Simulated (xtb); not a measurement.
xtb input (GFN2-xTB):

```bash
xtb mol.xyz --gfn 2 --ohess tight --chrg -1 --uhf 1
```
mol.xyz:
```
7

C     -0.64314212    -0.00294321    -0.20609366
C      0.85037445     0.00002167     0.23671947
O      1.62655143    -0.87675781     0.03686691
H     -0.80643270     0.82484885    -0.82673234
H     -1.23378924     0.15337357     0.70995993
H     -0.87380713    -1.01160000    -0.66058196
H      1.14753561     0.95197152     0.71312607
```

Output:

```
-----------------------------------------------------------
     |                   =====================                   |
     |                           x T B                           |
     |                   =====================                   |
     |                         S. Grimme                         |
     |          Mulliken Center for Theoretical Chemistry        |
     |                    University of Bonn                     |
      -----------------------------------------------------------

   xtb is free software: you can redistribute it and/or modify it under
   the terms of the GNU Lesser General Public License as published by
   the Free Software Foundation, either version 3 of the License, or
   (at your option) any later version.

   xtb is distributed in the hope that it will be useful,
   but WITHOUT ANY WARRANTY; without even the implied warranty of
   MERCHANTABILITY or FITNESS FOR A PARTICULAR PURPOSE.  See the
   GNU Lesser General Public License for more details.

   Cite this work as:
   * C. Bannwarth, E. Caldeweyher, S. Ehlert, A. Hansen, P. Pracht,
     J. Seibert, S. Spicher, S. Grimme, WIREs Comput. Mol. Sci., 2020, 11,
     e01493. DOI: 10.1002/wcms.1493

   for GFN2-xTB:
   * C. Bannwarth, S. Ehlert and S. Grimme., J. Chem. Theory Comput., 2019,
     15, 1652-1671. DOI: 10.1021/acs.jctc.8b01176
   for GFN1-xTB:
   * S. Grimme, C. Bannwarth, P. Shushkov, J. Chem. Theory Comput., 2017,
     13, 1989-2009. DOI: 10.1021/acs.jctc.7b00118
   for GFN0-xTB:
   * P. Pracht, E. Caldeweyher, S. Ehlert, S. Grimme, ChemRxiv, 2019, preprint.
     DOI: 10.26434/chemrxiv.8326202.v1
   for GFN-FF:
   * S. Spicher and S. Grimme, Angew. Chem. Int. Ed., 2020, 59, 15665-15673.
     DOI: 10.1002/anie.202004239

   for ALPB and GBSA implicit solvation:
   * S. Ehlert, M. Stahn, S. Spicher, S. Grimme, J. Chem. Theory Comput.,
     2021, 17, 4250-4261. DOI: 10.1021/acs.jctc.1c00471

   for ddCOSMO and CPCM-X implicit solvation:
   * M. Stahn, S. Ehlert, S. Grimme, J. Phys. Chem. A,
     2023, XX, XXXX-XXXX. DOI: 10.1021/acs.jpca.3c04382

   for DFT-D4:
   * E. Caldeweyher, C. Bannwarth and S. Grimme, J. Chem. Phys., 2017,
     147, 034112. DOI: 10.1063/1.4993215
   * E. Caldeweyher, S. Ehlert, A. Hansen, H. Neugebauer, S. Spicher,
     C. Bannwarth and S. Grimme, J. Chem. Phys., 2019, 150, 154122.
     DOI: 10.1063/1.5090222
   * E. Caldeweyher, J.-M. Mewes, S. Ehlert and S. Grimme, Phys. Chem. Chem. Phys.
     2020, 22, 8499-8512. DOI: 10.1039/D0CP00502A

   for sTDA-xTB:
   * S. Grimme and C. Bannwarth, J. Chem. Phys., 2016, 145, 054103.
     DOI: 10.1063/1.4959605

   in the mass-spec context:
   * V. Asgeirsson, C. Bauer and S. Grimme, Chem. Sci., 2017, 8, 4879.
[...]
           -------------------------------------------------
          |                Geometry Summary                 |
           -------------------------------------------------

      molecular mass/u    :       44.0526397
   center of mass at/Å    :        0.6410870      -0.2827299      -0.0234121
  moments of inertia/u·Å² :        0.9736180E+01   0.5257433E+02   0.5871020E+02
rotational constants/cm⁻¹ :        0.1731442E+01   0.3206438E+00   0.2871329E+00

 * 3 selected distances

     #   Z          #   Z                                           value/Å
     1   6 C        4   1 H                                       1.1145500 (max)
     1   6 C        5   1 H                                       1.0997569
     1   6 C        6   1 H                                       1.0926367 (min)

 * 1 distinct bonds (by element types)

   Z      Z             #   av. dist./Å        max./Å        min./Å
   1 H    6 C           3     1.1023145     1.1145500     1.0926367

           -------------------------------------------------
          |               Frequency Printout                |
           -------------------------------------------------
 projected vibrational frequencies (cm⁻¹)
eigval :       -0.00    -0.00    -0.00     0.00     0.00     0.00
eigval :      152.43   411.86   588.70   901.18   979.63  1042.95
eigval :     1314.77  1363.51  1412.36  1496.76  1524.04  2473.07
eigval :     2581.24  2849.52  2955.18
 reduced masses (amu)
   1:  9.96   2: 11.21   3: 11.75   4: 12.60   5: 12.96   6:  7.77   7:  3.61   8: 10.09
   9:  4.34  10:  8.68  11:  4.02  12:  6.80  13:  3.85  14:  2.74  15: 11.79  16:  1.75
  17:  1.68  18:  1.62  19:  1.68  20:  1.62  21:  1.66
 IR intensities (km·mol⁻¹)
   1:  6.39   2: 11.58   3: 16.34   4: 22.74   5: 23.85   6:  4.18   7:  0.56   8:  8.32
   9:  9.14  10:  5.10  11: 12.99  12: 30.72  13: 12.19  14: 46.91  15:201.32  16:  9.57
  17: 19.38  18:574.70  19:325.79  20:206.57  21:114.10
 Raman intensities (Ä⁴*amu⁻¹)
Molecule has no symmetry elements
It seems to be the C1 point group
   1:  0.00   2:  0.00   3:  0.00   4:  0.00   5:  0.00   6:  0.00   7:  0.00   8:  0.00
   9:  0.00  10:  0.00  11:  0.00  12:  0.00  13:  0.00  14:  0.00  15:  0.00  16:  0.00
  17:  0.00  18:  0.00  19:  0.00  20:  0.00  21:  0.00
 output can be read by thermo (or use thermo option).
 writing <g98.out> molden fake output.
 recommended (thermochemical) frequency scaling factor: 1.0
           -------------------------------------------------
          |             Thermodynamic Functions             |
           -------------------------------------------------

c1  symmetry found (for desy threshold:  0.10E+00) used in thermo

          ...................................................
          :                      SETUP                      :
          :.................................................:
          :  # frequencies                          15      :
          :  # imaginary freq.                       0      :
          :  linear?                             false      :
          :  only rotor calc.                    false      :
          :  symmetry                               c1      :
          :  rotational number                       1      :
          :  scaling factor                  1.0000000      :
          :  rotor cutoff                   50.0000000 cm⁻¹ :
          :  imag. cutoff                  -20.0000000 cm⁻¹ :
          :.................................................:

    mode    ω/cm⁻¹     T·S(HO)/kcal·mol⁻¹    T·S(FR)/kcal·mol⁻¹   T·S(vib)
   ------------------------------------------------------------------------
       1    152.43    -0.78762 ( 98.86%)    -0.72553 (  1.14%)    -0.78691
   ------------------------------------------------------------------------

   temp. (K)  partition function   enthalpy   heat capacity  entropy
                                   cal/mol     cal/K/mol   cal/K/mol   J/K/mol
 298.15  VIB   2.44                  793.189      6.132      4.435
         ROT  0.132E+05              888.752      2.981     21.842
         INT  0.324E+05             1681.941      9.112     26.277
         TR   0.283E+27             1481.254      4.968     37.257
         TOT                        3163.1953    14.0806    63.5347   265.8292

       T/K    H(0)-H(T)+PV         H(T)/Eh          T*S/Eh         G(T)/Eh
   ------------------------------------------------------------------------
    298.15    0.504087E-02    0.552681E-01    0.301874E-01    0.250807E-01
   ------------------------------------------------------------------------

         :::::::::::::::::::::::::::::::::::::::::::::::::::::
         ::                  THERMODYNAMIC                  ::
         :::::::::::::::::::::::::::::::::::::::::::::::::::::
         :: total free energy         -10.450005571457 Eh   ::
         ::.................................................::
         :: total energy              -10.475086286609 Eh   ::
         :: zero point energy           0.050227231625 Eh   ::
         :: G(RRHO) w/o ZPVE           -0.025146516473 Eh   ::
         :: G(RRHO) contrib.            0.025080715152 Eh   ::
         :::::::::::::::::::::::::::::::::::::::::::::::::::::

optimized geometry written to: xtbopt.xyz

           -------------------------------------------------
          | TOTAL ENERGY              -10.475086286609 Eh   |
          | TOTAL ENTHALPY            -10.419818182331 Eh   |
          | TOTAL FREE ENERGY         -10.450005571457 Eh   |
          | GRADIENT NORM               0.000112494177 Eh/α |
          | HOMO-LUMO GAP               8.579035665071 eV   |
           -------------------------------------------------

------------------------------------------------------------------------
------------------------------------------------------------------------
 total:
 SCF:
Note: The following floating-point exceptions are signalling: IEEE_DENORMAL
normal termination of xtb
 ANC optimizer:
 analytical hessian:
```
